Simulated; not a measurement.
# CH₃+ (triplet): from Hartree-Fock to the top rungs at distance C1–H3 = 1.760 Å, cc-pVDZ, part 2 of 2

Gaussian basis; cc-pVDZ, core rule «outside noble gas», up to 1 orbitals frozen.

**10. CASSCF and NEVPT2, 4 electrons in 4 orbitals**

File in.yaml:

```yaml
crystal:
  periodic: [false, false, false]
  atoms:
    - {symbol: C, position_ang: [0.000000, 0.000000, 0.009391]}
    - {symbol: H, position_ang: [0.000000, 0.683459, -0.940644]}
    - {symbol: H, position_ang: [0.000000, 0.000000, 1.769391]}
    - {symbol: H, position_ang: [0.000000, -0.683459, -0.940644]}
basis:
  gaussian: {orbitals: cc-pVDZ}
total_charge: 1
magnetization: {spin_polarized: false, initial_magnetization: 2}
correlation: {method: sc_nevpt2, electrons: outside_noble_gas, active_space: {window: {electrons: 4, orbitals: 4}}}
```

The run is started by

```bash
$ dft run in.yaml --threads 1 --pin off --events-out ev --progress --plain --max-ram 2393MiB
```

Output:

```text
Functional definition: HF
  name "HF"
  cite "Fock, Z. Phys. 61, 126 (1930) doi:10.1007/BF01340294"
  parent pbe
  exchange = exact_x
  correlation = 0
263 factors; integrals over basis functions are off by at most 1.9e-3 eV
mean field evaluation 1: about -1059.5781 eV, gradient 1.7e1 eV
mean field evaluation 2: about -1059.5787 eV, gradient 1.7e1 eV
mean field evaluation 4: about -1060.6833 eV, gradient 1.4e0 eV
mean field evaluation 8: about -1060.6952 eV, gradient 1.5e-4 eV
mean field -1060.69524847 eV, -38.9798314161 hartree, gradient 8.4e-7 eV, S^2 2.000000; 0 other end points of the search recorded, 0 dependent functions left out
reference -1060.69524847 eV, -38.9798314161 hartree; 5, 3 occupied and 24, 26 virtual orbitals, 263 factors
state -1061.93583398 eV, -39.0254220927 hartree
state -1061.93583398 eV, -39.0254220927 hartree; corrected -1064.18293764 eV, -39.1080016292 hartree
Total energy: -1064.18293764 eV, -39.1080016292 hartree
```

Wall time 0.18 s (1 thread of Intel Xeon Platinum 8488C, shared host).

From the report: 10 determinants; active occupations 1.85, 1.00, 1.00, 0.15.

**11. CASSCF and MRCISD+Q, 6 electrons in 7 orbitals**

in.yaml: that of step 10 with these lines changed.

```diff
@@ -11,2 +11,2 @@
 magnetization: {spin_polarized: false, initial_magnetization: 2}
-correlation: {method: sc_nevpt2, electrons: outside_noble_gas, active_space: {window: {electrons: 4, orbitals: 4}}}
+correlation: {method: fic_mrcisd_q, electrons: outside_noble_gas, active_space: {window: {electrons: 6, orbitals: 7}, shells: [{species: C, l: s, shell: 2}, {species: C, l: p, shell: 2}, {species: H, l: s, shell: 1}]}}
```

Launched as before.

Output:

```text
Functional definition: HF
  name "HF"
  cite "Fock, Z. Phys. 61, 126 (1930) doi:10.1007/BF01340294"
  parent pbe
  exchange = exact_x
  correlation = 0
514 factors; integrals over basis functions are off by at most 2.4e-7 eV
mean field evaluation 1: about -1059.5781 eV, gradient 1.7e1 eV
mean field evaluation 2: about -1059.5787 eV, gradient 1.7e1 eV
mean field evaluation 4: about -1060.6833 eV, gradient 1.4e0 eV
mean field evaluation 8: about -1060.6953 eV, gradient 1.5e-4 eV
mean field -1060.69525543 eV, -38.9798316719 hartree, gradient 8.5e-7 eV, S^2 2.000000; 0 other end points of the search recorded, 0 dependent functions left out
reference -1060.69525543 eV, -38.9798316719 hartree; 5, 3 occupied and 24, 26 virtual orbitals, 514 factors
state -1062.89774073 eV, -39.0607715138 hartree
contracted CI cycle   1: correlation 0.00000000 eV, 0.0000000000 hartree, residual 1.12e1 eV
contracted CI cycle   2: correlation -1.75687245 eV, -0.0645638718 hartree, residual 2.00e0 eV
contracted CI cycle   3: correlation -1.80432594 eV, -0.0663077553 hartree, residual 3.35e-1 eV
contracted CI cycle   4: correlation -1.80579315 eV, -0.0663616743 hartree, residual 6.33e-2 eV
contracted CI cycle   5: correlation -1.80584559 eV, -0.0663636014 hartree, residual 1.36e-2 eV
contracted CI cycle   6: correlation -1.80584782 eV, -0.0663636834 hartree, residual 2.55e-3 eV
contracted CI cycle   7: correlation -1.80584790 eV, -0.0663636862 hartree, residual 4.50e-4 eV
state -1062.89774073 eV, -39.0607715138 hartree; corrected -1064.75650478 eV, -39.1290798327 hartree
Total energy: -1064.75650478 eV, -39.1290798327 hartree
Checks for a lower state left out: starts, orbital_swaps
```

Run time: 0.9 s. Hardware: 1 thread of Intel Xeon Platinum 8488C, shared host.

From the report: 296 determinants; active occupations 1.97, 1.85, 1.00, 1.00, 0.14, 0.02, 0.02.

**12. CASSCF and NEVPT2, 6 electrons in 7 orbitals**

File in.yaml:

```yaml
crystal:
  periodic: [false, false, false]
  atoms:
    - {symbol: C, position_ang: [0.000000, 0.000000, 0.009391]}
    - {symbol: H, position_ang: [0.000000, 0.683459, -0.940644]}
    - {symbol: H, position_ang: [0.000000, 0.000000, 1.769391]}
    - {symbol: H, position_ang: [0.000000, -0.683459, -0.940644]}
basis:
  gaussian: {orbitals: cc-pVDZ}
total_charge: 1
magnetization: {spin_polarized: false, initial_magnetization: 2}
correlation: {method: sc_nevpt2, electrons: outside_noble_gas, active_space: {window: {electrons: 6, orbitals: 7}, shells: [{species: C, l: s, shell: 2}, {species: C, l: p, shell: 2}, {species: H, l: s, shell: 1}]}}
```

Launched as before.

Output:

```text
Functional definition: HF
  name "HF"
  cite "Fock, Z. Phys. 61, 126 (1930) doi:10.1007/BF01340294"
  parent pbe
  exchange = exact_x
  correlation = 0
514 factors; integrals over basis functions are off by at most 2.4e-7 eV
mean field evaluation 1: about -1059.5781 eV, gradient 1.7e1 eV
mean field evaluation 2: about -1059.5787 eV, gradient 1.7e1 eV
mean field evaluation 4: about -1060.6833 eV, gradient 1.4e0 eV
mean field evaluation 8: about -1060.6953 eV, gradient 1.5e-4 eV
mean field -1060.69525543 eV, -38.9798316719 hartree, gradient 8.5e-7 eV, S^2 2.000000; 0 other end points of the search recorded, 0 dependent functions left out
reference -1060.69525543 eV, -38.9798316719 hartree; 5, 3 occupied and 24, 26 virtual orbitals, 514 factors
state -1062.89774073 eV, -39.0607715138 hartree
state -1062.89774073 eV, -39.0607715138 hartree; corrected -1064.36519015 eV, -39.1146992852 hartree
Total energy: -1064.36519015 eV, -39.1146992852 hartree
Checks for a lower state left out: starts, orbital_swaps
```

Wall time 0.45 s (1 thread of Intel Xeon Platinum 8488C, shared host).

From the report: 296 determinants; active occupations 1.97, 1.85, 1.00, 1.00, 0.14, 0.02, 0.02.

**13. Full CI**

in.yaml: that of step 12 with these lines changed.

```diff
@@ -11,2 +11,2 @@
 magnetization: {spin_polarized: false, initial_magnetization: 2}
-correlation: {method: sc_nevpt2, electrons: outside_noble_gas, active_space: {window: {electrons: 6, orbitals: 7}, shells: [{species: C, l: s, shell: 2}, {species: C, l: p, shell: 2}, {species: H, l: s, shell: 1}]}}
+correlation: {method: fci, electrons: outside_noble_gas}
```

Same command.

Output:

```text
Functional definition: HF
  name "HF"
  cite "Fock, Z. Phys. 61, 126 (1930) doi:10.1007/BF01340294"
  parent pbe
  exchange = exact_x
  correlation = 0
514 factors; integrals over basis functions are off by at most 2.4e-7 eV
mean field evaluation 1: about -1059.5781 eV, gradient 1.7e1 eV
mean field evaluation 2: about -1059.5787 eV, gradient 1.7e1 eV
mean field evaluation 4: about -1060.6833 eV, gradient 1.4e0 eV
mean field evaluation 8: about -1060.6953 eV, gradient 1.5e-4 eV
mean field -1060.69525543 eV, -38.9798316719 hartree, gradient 8.5e-7 eV, S^2 2.000000; 0 other end points of the search recorded, 0 dependent functions left out
mean field evaluation 16: about -1061.0800 eV, gradient 1.5e0 eV
mean field evaluation 32: about -1058.2894 eV, gradient 1.8e0 eV
1 core orbitals not correlated: weight in the atoms' cores, before any rotation towards them, 1.000 or more for the frozen orbitals, at most 0.000 for the correlated occupied ones
reference -1060.69525543 eV, -38.9798316719 hartree; 4, 2 occupied and 24, 26 virtual orbitals, 514 factors
state -1064.77470534 eV, -39.1297486912 hartree
Total energy: -1064.77470534 eV, -39.1297486912 hartree
```

Wall time 13 s (1 thread of Intel Xeon Platinum 8488C, shared host); peak memory 0.35 GiB.

From the report: 2,665,380 determinants, symmetry A2.

**14. How many determinants matter**

Natural occupations of the FCI state about the gap (report; correlated orbitals 1 to 10): 1.958, 1.867, 0.993, 0.989, 0.115, 0.019, 0.019, 0.007, 0.006, 0.005. The count of effectively unpaired electrons, Σ n²(2 − n)², is 2.12; a single determinant of this spin has 2.

**15. Misses and costs**

The yardstick is full CI for this spin, exact in this basis with these frozen cores. Rows without a time come out of other runs: HF, MP2 and CCSD of CCSD(T), CCSDT of CCSDT(Q), CASSCF and MRCISD of the multireference runs.

Differences are taken before rounding.

| method | energy from the lowest RHF (kcal/mol) | from FCI (kcal/mol) | time |
| --- | --- | --- | --- |
| RHF | 0.00 | +94.07 |  |
| UHF | -14.70 | +79.38 |  |
| RMP2 | -72.22 | +21.85 |  |
| UMP2 | -70.67 | +23.41 |  |
| CISD | -87.66 | +6.42 | 0.48 s |
| RCCSD | -91.10 | +2.98 |  |
| UCCSD | -91.36 | +2.72 |  |
| RCCSD(T) | -93.37 | +0.70 | 1.4 s |
| UCCSD(T) | -93.30 | +0.77 | 0.69 s |
| BCCD(T) | -93.38 | +0.70 | 0.75 s |
| RCCSDT | -93.94 | +0.14 |  |
| UCCSDT | -93.98 | +0.09 |  |
| RCCSDT(Q) | -94.06 | +0.01 | 3 s |
| UCCSDT(Q) | -94.08 | -0.01 | 3 s |
| CASSCF pair | -28.61 | +65.47 |  |
| NEVPT2 pair | -80.43 | +13.65 | 0.18 s |
| MRCISD pair | -90.59 | +3.48 |  |
| MRCISD+Q pair | -93.50 | +0.57 | 0.39 s |
| CASSCF valence | -50.79 | +43.28 |  |
| NEVPT2 valence | -84.63 | +9.44 | 0.45 s |
| MRCISD valence | -92.43 | +1.64 |  |
| MRCISD+Q valence | -93.65 | +0.42 | 0.9 s |
| FCI | -94.07 | 0 | 13 s |

Among the levels timed on like hardware and quicker than the yardstick, those that no quicker one beats, quickest first: NEVPT2 pair (0.18 s, +13.65 kcal/mol); MRCISD+Q pair (0.39 s, +0.57 kcal/mol); MRCISD+Q valence (0.9 s, +0.42 kcal/mol); UCCSDT(Q) (3 s, -0.01 kcal/mol). 

**16. Results**

What follows sums up all 2 parts.

```
                         quantity                                                                                               value
         FCI below the RHF energy                                                                                          -4.0795 eV
                    RMP2 from FCI                                                                                     +21.85 kcal/mol
                    UMP2 from FCI                                                                                     +23.41 kcal/mol
                   RCCSD from FCI                                                                                      +2.98 kcal/mol
                RCCSD(T) from FCI                                                                                      +0.70 kcal/mol
                UCCSD(T) from FCI                                                                                      +0.77 kcal/mol
               RCCSDT(Q) from FCI                                                                                      +0.01 kcal/mol
               UCCSDT(Q) from FCI                                                                                      -0.01 kcal/mol
             NEVPT2 pair from FCI                                                                                     +13.65 kcal/mol
           MRCISD+Q pair from FCI                                                                                      +0.57 kcal/mol
          NEVPT2 valence from FCI                                                                                      +9.44 kcal/mol
levels within 1 kcal/mol (43 meV)  RCCSD(T), UCCSD(T), BCCD(T), RCCSDT, UCCSDT, RCCSDT(Q), UCCSDT(Q), MRCISD+Q pair, MRCISD+Q valence
                    T1 diagnostic                                                                                               0.046
   effectively unpaired electrons                                                                                                2.12
```

What this shows: RCCSD(T) misses by +0.70 kcal/mol, 0.7 % of the correlation energy. The occupations are near whole numbers, but T1 = 0.046 shows that the orbitals relax strongly. Of the multireference levels listed MRCISD+Q valence comes nearest in total energy (+0.42 kcal/mol), which doesn't show that its space is the better one. These misses are within one basis, not against nature; the frozen cores of restricted and unrestricted runs differ, which can shift their rows.
